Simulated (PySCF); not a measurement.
# CAM-B3LYP/def2-TZVPPD run of AlH (SMILES [AlH])

What is the vertical ionisation energy of AlH at CAM-B3LYP/def2-TZVPPD? The job is set up through a Python script.

The results are computed with PySCF 2.14.0.

5 further runs of the same task are left out: 1 that didn't finish, 4 set aside as unsound or not needed. Runs told in other sessions of the task aren't counted.

### Step 1. The molecule

AlH: 2 atoms, total charge 0, spin state singlet. As SMILES, `[AlH]`. The shape comes from GFN2-xTB, which is rough for such elements, and wasn't checked as a minimum.

Bond lengths: Al1–H2 1.613 Å.

### Step 2. A single-point energy at CAM-B3LYP/def2-TZVPPD

The input, mol.xyz:

```xyz
2

Al     0.000000     0.000000     0.000000
H      0.000000     0.000000     1.613470
```

The input, job.py:

```python
from pyscf import gto, dft

system = gto.M(
    atom='mol.xyz',
    spin=0,
    verbose=4,
    basis='def2-tzvppd',
    max_memory=1860,
)

myscf = dft.RKS(system, xc='cam-b3lyp')
myscf.grids.level = 5
myscf.conv_tol = 1e-10
myscf.kernel()
if not myscf.converged:
    myscf = myscf.newton().run(myscf.mo_coeff, myscf.mo_occ)

e_tot = myscf.e_tot
print('Final energy', e_tot)
```

Launch:

```console
$ OMP_NUM_THREADS=1 python job.py
```

Log:

```text
PySCF version 2.14.0

[INPUT] num. atoms = 2
[INPUT] num. electrons = 14
[INPUT] charge = 0
[INPUT] spin (= nelec alpha-beta = 2S) = 0
[INPUT] symmetry False subgroup None
[INPUT] Mole.unit = angstrom
[INPUT] Symbol           X                Y                Z      unit          X                Y                Z       unit  Magmom
[INPUT]  1 Al     0.000000000000   0.000000000000   0.000000000000 AA    0.000000000000   0.000000000000   0.000000000000 Bohr   0.0
[INPUT]  2 H      0.000000000000   0.000000000000   1.613470000000 AA    0.000000000000   0.000000000000   3.049016410202 Bohr   0.0

nuclear repulsion = 4.26367006635388
number of shells = 23
number of NR pGTOs = 88
number of NR cGTOs = 65
basis = def2-tzvppd
ecp = {}

******** <class 'pyscf.dft.rks.RKS'> ********
method = RKS
initial guess = minao
damping factor = 0
level_shift factor = 0
DIIS = <class 'pyscf.scf.diis.CDIIS'>
diis_start_cycle = 1
diis_space = 8
diis_damp = 0
SCF conv_tol = 1e-10
SCF conv_tol_grad = None
SCF max_cycles = 50
direct_scf = True
direct_scf_tol = 1e-13
XC library pyscf.dft.libxc version 7.0.0
    S. Lehtola, C. Steigemann, M. J.T. Oliveira, and M. A.L. Marques.,  SoftwareX 7, 1–5 (2018)
XC functionals = cam-b3lyp
    T. Yanai, D. P. Tew, and N. C. Handy.,  Chem. Phys. Lett. 393, 51 (2004)
radial grids:
    Treutler-Ahlrichs [JCP 102, 346 (1995); DOI:10.1063/1.469408] (M4) radial grids

becke partition: Becke, JCP 88, 2547 (1988); DOI:10.1063/1.454033
pruning grids: <function nwchem_prune>
grids dens level: 5
symmetrized grids: False
atomic radii adjust function: <function treutler_atomic_radii_adjust>
small_rho_cutoff = 0
Set gradient conv threshold to 1e-05
Initial guess from minao.
tot grids = 66592
init E= -242.814253998559
  HOMO = -0.198939641263268  LUMO = -0.0481015260636837  gap/eV = 4.10451
cycle= 1 E= -242.974146986759  delta_E= -0.16  |g|= 0.149  |ddm|= 0.81
  HOMO = -0.254837846447176  LUMO = -0.0344563517350151  gap/eV = 5.99689
cycle= 2 E= -242.982169812023  delta_E= -0.00802  |g|= 0.0615  |ddm|= 0.243
  HOMO = -0.256406602498432  LUMO = -0.0291226718096867  gap/eV = 6.18471
cycle= 3 E= -242.982796302537  delta_E= -0.000626  |g|= 0.00996  |ddm|= 0.059
  HOMO = -0.25713646433368  LUMO = -0.0286654762553664  gap/eV = 6.21701
cycle= 4 E= -242.982816691988  delta_E= -2.04e-05  |g|= 0.00165  |ddm|= 0.0151
  HOMO = -0.257209002938788  LUMO = -0.0287428707496335  gap/eV = 6.21688
cycle= 5 E= -242.982818597973  delta_E= -1.91e-06  |g|= 0.000277  |ddm|= 0.0062
  HOMO = -0.257217531497185  LUMO = -0.0287675530056376  gap/eV = 6.21644
cycle= 6 E= -242.982818641149  delta_E= -4.32e-08  |g|= 4.08e-05  |ddm|= 0.000944
  HOMO = -0.257216248848378  LUMO = -0.0287705181470924  gap/eV = 6.21632
cycle= 7 E= -242.982818642887  delta_E= -1.74e-09  |g|= 7.58e-06  |ddm|= 0.000219
  HOMO = -0.257217029740621  LUMO = -0.0287713600447701  gap/eV = 6.21632
cycle= 8 E= -242.982818642986  delta_E= -9.94e-11  |g|= 9.5e-07  |ddm|= 6.49e-05
  HOMO = -0.257217032143821  LUMO = -0.0287713984705612  gap/eV = 6.21632
Extra cycle  E= -242.982818642987  delta_E= -5.12e-13  |g|= 2.52e-07  |ddm|= 5.4e-06
converged SCF energy = -242.982818642987
Final energy -242.98281864298687
```

It took 2.9 s on 1 thread of Arm Neoverse V2, shared host; peak memory 0.29 GiB.

### Step 3. The doublet cation

The input, run.py:

```python
from pyscf import gto, dft

mol = gto.M(
    atom='Al 0.000000 0.000000 0.000000; H 0.000000 0.000000 1.613470',
    spin=1,
    basis='def2-tzvppd',
    verbose=3,
    charge=1,
    max_memory=1860,
)

myscf = dft.UKS(mol, xc='cam-b3lyp')
myscf.grids.level = 5
myscf.conv_tol = 1e-10
myscf.kernel()
if not myscf.converged:
    myscf = myscf.newton().run(myscf.mo_coeff, myscf.mo_occ)

e_final = myscf.e_tot
print('E = %.10f Eh' % e_final)
```

Launch:

```console
$ OMP_NUM_THREADS=1 python run.py
```

Log:

```text
WARN: HOMO -0.198939641263271 >= LUMO -0.198939641263273

converged SCF energy = -242.681028401046  <S^2> = 0.76074405  2S+1 = 2.0107153
E = -242.6810284010 Eh
```

Run time: 5.4 s. Hardware: 1 thread of Arm Neoverse V2, shared host; peak memory 0.31 GiB.

### Step 4. Outcome

At CAM-B3LYP/def2-TZVPPD:

| quantity | value |
| --- | --- |
| singlet AlH: total energy | -242.98282 Eh |
| singlet AlH: dipole moment | 0.01 D |
| singlet AlH: HOMO energy | -7.00 eV |
| singlet AlH: LUMO energy | -0.78 eV |
| singlet AlH: HOMO–LUMO gap | 6.22 eV |
| doublet cation: total energy | -242.68103 Eh |
| doublet cation: HOMO energy (highest over α and β) | -15.37 eV |
| doublet cation: LUMO energy (lowest over α and β) | -9.50 eV |
| doublet cation: ⟨S²⟩ | 0.761 |
| vertical ionisation energy (to the doublet cation) | 8.212 eV |

What this shows: Removing an electron at fixed nuclei costs 8.21 eV (792 kJ/mol). −ε(HOMO) before ionisation, 7.00 eV, is 1.21 eV below this ionisation energy.
